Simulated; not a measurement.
**Sr₃BiN: computed property card**

Sr3BiN:
```
Sr3BiN
1.0
    5.17116     0.00000     0.00000
    0.00000     5.17116     0.00000
    0.00000     0.00000     5.17116
Sr Bi N
3 1 1
Direct
  0.50000   0.50000   0.00000
  0.00000   0.50000   0.50000
  0.50000   0.00000   0.50000
  0.00000   0.00000   0.00000
  0.50000   0.50000   0.50000
```

Space group Pm-3m (No. 221), anti-perovskite; conventional cell a = b = c = 5.171 Å, α = β = γ = 90.00°.

Method: the unnamed program at the PBEsol level (PAW). Structure relaxed to zero pressure with the same functional. Other levels are named where they apply.

**Cell and energy**

```json
{
 "volume_per_atom": "27.66 Å³",
 "density": "5.83 g/cm³",
 "Formation energy from the elements (no fitted shifts)": "-0.95 eV/atom"
}
```

**Electronic structure**

```json
{
  "band_gap": "0.20 eV (direct)",
  "valence_band_maximum": "at Γ",
  "conduction_band_minimum": "at Γ",
  "Electron effective mass, band 1 of 2 at the edge": "0.68 along [100], 0.21 along [110], 0.13 along [111] (mₑ)",
  "Electron effective mass, band 2 of 2 at the edge": "0.070 along [100], 0.090 along [110], 0.13 along [111] (mₑ)",
  "Hole effective mass, band 1 of 3 at the edge": "0.36 along [100], 0.36 along [110], 0.18 along [111] (mₑ)",
  "Hole effective mass, band 2 of 3 at the edge": "0.36 along [100], 0.15 along [110], 0.18 along [111] (mₑ)",
  "Hole effective mass, band 3 of 3 at the edge": "0.046 along [100], 0.056 along [110], 0.061 along [111] (mₑ)",
  "HSE06 gap on the PBEsol cell": "0.91 eV",
  "Gap with spin–orbit coupling": "none (metallic)"
}
```

**Mechanics**

```json
{
 "Bulk modulus (Birch–Murnaghan fit)": "47.7 GPa",
 "Pressure derivative B′": "4.3",
 "Elastic constants (relaxed ions, GPa)": "C11 = 104, C12 = 19.8, C44 = 38.6",
 "mechanical_stability": "stable (all eigenvalues of C positive)",
 "hill_bulk_and_shear_moduli": "47.8 and 39.9 GPa",
 "Young's modulus": "93.6 GPa",
 "Poisson's ratio": "0.17",
 "debye_temperature_from_the_elastic_constants": "283 K"
}
```

Measured values beside these (the calculation is for a static lattice, so differences also hold thermal and zero-point effects unless the basis says static lattice):

```tsv
quantity	measured	PBEsol	basis and source
gap (eV)	0.89	0.20 (0.00 with spin–orbit coupling); HSE06 0.91	optical gap; temperature not stated; phase assumed; as given in Frank Gäbler, Martin Kirchner, Walter Schnelle et al., Zeitschrift für anorganische und allgemeine Chemie (2004), doi:10.1002/zaac.200400256
```

The workflow started from a Materials Project entry (that database holds measured and hypothetical structures alike); the Crystallography Open Database copy checked does not list it. Its standing as an ambient phase is unchecked. Symmetry was held in the PBEsol relaxation; its stability against distortions is not shown here. The references are the lowest solids computed at this level, not always the standard phases (solids in place of the gases). Scalar-relativistic: spin–orbit coupling is off unless named, which matters more the heavier the elements.

Potentials: the later of the program's two PAW sets.
